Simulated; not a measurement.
# AlSiH2+ (triplet): trial inputs and their diagnosis

3 inputs are run for AlSiH2+ (triplet) as typed; the log has to tell whether the result can be used and what must change.

Computed with an electronic-structure code, Gaussian basis. Level: the settings change from run to run.

17 further runs of the same task are left out: 4 that didn't finish, 13 set aside as unsound or not needed. Runs told in other sessions of the task aren't counted.

## (1) The geometry

The geometry is a PBE0/def2-TZVP stationary point (not a proven minimum) of the parent state, kept for this charge and spin.

4 atoms, charge 1, spin multiplicity 3.

Atoms are counted from 1 here; the program's logs count them from 0.

Bond lengths: Si1–Al2 2.409 Å, Al2–H3 1.583 Å, Al2–H4 1.583 Å. Angles: Si1–Al2–H3 117.4°, Si1–Al2–H4 117.4°, H3–Al2–H4 125.2°.

As a file:

```
Si    0.0000    0.0000    1.2493
Al    0.0000    0.0000   -1.1594
H     0.0000    1.4055   -1.8880
H     0.0000   -1.4055   -1.8880
```

## (2) Try 1

Contents of in.yaml:

```yaml
crystal:
  periodic: [false, false, false]
  atoms:
    - {symbol: Si, position_ang: [0.000000, 0.000000, 1.249328]}
    - {symbol: Al, position_ang: [0.000000, 0.000000, -1.159384]}
    - {symbol: H, position_ang: [0.000000, 1.405470, -1.888034]}
    - {symbol: H, position_ang: [0.000000, -1.405470, -1.888034]}
basis:
  gaussian: {orbitals: 6-31G}
total_charge: 1
magnetization: {spin_polarized: false, initial_magnetization: 2}
hamiltonian: {xc: pbe0}
correlation: {method: fic_mrcisd_q, electrons: all, active_space: {window: {electrons: 4, orbitals: 4}}}
```

Run with:

```console
> dft run in.yaml --threads 1 --pin off --events-out ev --progress --plain --max-ram 2393MiB
```

The program printed:

```text
Error: invalid value for `correlation.active_space`: it starts from restricted Hartree–Fock orbitals; set hamiltonian.xc: hf without magnetization.spin_polarized
```

Wall time 0.03 s (1 thread of Arm Neoverse V1, shared host).

**Diagnosis.** The run was refused. An active space is asked on a functional's orbitals. To mend it, start from Hartree-Fock.

## (3) Try 2

Contents of in.yaml:

```yaml
crystal:
  periodic: [false, false, false]
  atoms:
    - {symbol: Si, position_ang: [0.000000, 0.000000, 1.249328]}
    - {symbol: Al, position_ang: [0.000000, 0.000000, -1.159384]}
    - {symbol: H, position_ang: [0.000000, 1.405470, -1.888034]}
    - {symbol: H, position_ang: [0.000000, -1.405470, -1.888034]}
basis:
  gaussian: {orbitals: STO-3G}
total_charge: 1
magnetization: {spin_polarized: false, initial_magnetization: 2}
correlation: {method: fic_mrcisd_q, electrons: valence, active_space: {window: {electrons: 4, orbitals: 4}, states: [{multiplicity: 3, weights: [1, 1]}], root: 2}}
```

The command is unchanged.

The program printed:

```text
Error: the active space averages no state 2, counted from zero
```

It took 0.03 s on 1 thread of Arm Neoverse V1, shared host.

**Diagnosis.** The run was refused. The root asked for lies beyond the states averaged. Fix: average more states or name a lower root.

## (4) Try 3

Contents of in.yaml:

```yaml
crystal:
  periodic: [false, false, false]
  atoms:
    - {symbol: Si, position_ang: [0.000000, 0.000000, 0.661144]}
    - {symbol: Al, position_ang: [0.000000, 0.000000, -0.613546]}
    - {symbol: H, position_ang: [0.000000, 0.743775, -0.999148]}
    - {symbol: H, position_ang: [0.000000, -0.743775, -0.999148]}
basis:
  gaussian: {orbitals: def2-mTZVP}
total_charge: 1
magnetization: {spin_polarized: false, initial_magnetization: 2}
correlation: {method: bccd, electrons: valence}
```

Same command.

The program printed, shortened:

```text
Functional definition: HF
  name "HF"
  cite "Fock, Z. Phys. 61, 126 (1930) doi:10.1007/BF01340294"
  parent pbe
[...]
448 factors; integrals over basis functions are off by at most 8.8e-4 eV
[...]
mean field -14414.68904816 eV, -529.7300518928 hartree, gradient 3.6e-6 eV, S^2 2.000000; 8 other end points of the search recorded, 0 dependent functions left out
[...]
determinant -14414.68904816 eV, -529.7300518928 hartree, with singles and doubles -14418.81917916 eV, -529.8818314076 hartree
determinant -14413.66676427 eV, -529.6924836526 hartree, with singles and doubles -14418.01510160 eV, -529.8522821021 hartree
determinant -14411.47142457 eV, -529.6118064067 hartree, with singles and doubles -14415.88988342 eV, -529.7741817746 hartree
determinant -14411.33527464 eV, -529.6068029891 hartree, with singles and doubles -14415.86548710 eV, -529.7732852263 hartree
10 core orbitals not correlated: weight in the atoms' cores, before any rotation towards them, 0.999 or more for the frozen orbitals, at most 0.000 for the correlated occupied ones
reference -14414.68904816 eV, -529.7300518928 hartree; 5, 3 occupied and 35, 37 virtual orbitals, 448 factors
second order -3.12252795 eV of doubles, -0.08832881 eV of singles
cycle   1  -4.11334448 eV  change   -1.4e-1 eV  update   1.8e-2
[...]
cycle  10  -4.11337154 eV  change    1.6e-6 eV  update   6.8e-6
Total energy: -14418.80241971 eV, -529.8812155089 hartree
```

It took 3.5 s on 1 thread of Arm Neoverse V1, shared host.

**Diagnosis.** The run converged, which proves nothing about the input. The coordinates are scaled by the bohr-ångström factor. The shortest distance is 0.84 Å, against 1.58 Å in the geometry of step 1. Its energy belongs to another geometry. Cure: restore the coordinates in ångström.

## (5) How the runs ended

```
try                    level      ended                                                   cause    time
  1      MRCISD+Q(4,4)/6-31G    refused     an active space is asked on a functional's orbitals  0.03 s
  2     MRCISD+Q(4,4)/STO-3G    refused      the root asked for lies beyond the states averaged  0.03 s
  3  BCCD on ROHF/def2-mTZVP  converged  the coordinates are scaled by the bohr-ångström factor   3.5 s
```

2 refused, 1 converged. The input that converges on a wrong geometry or spin is the dangerous one: no error points at it, so geometry and ⟨S²⟩ have to be checked.
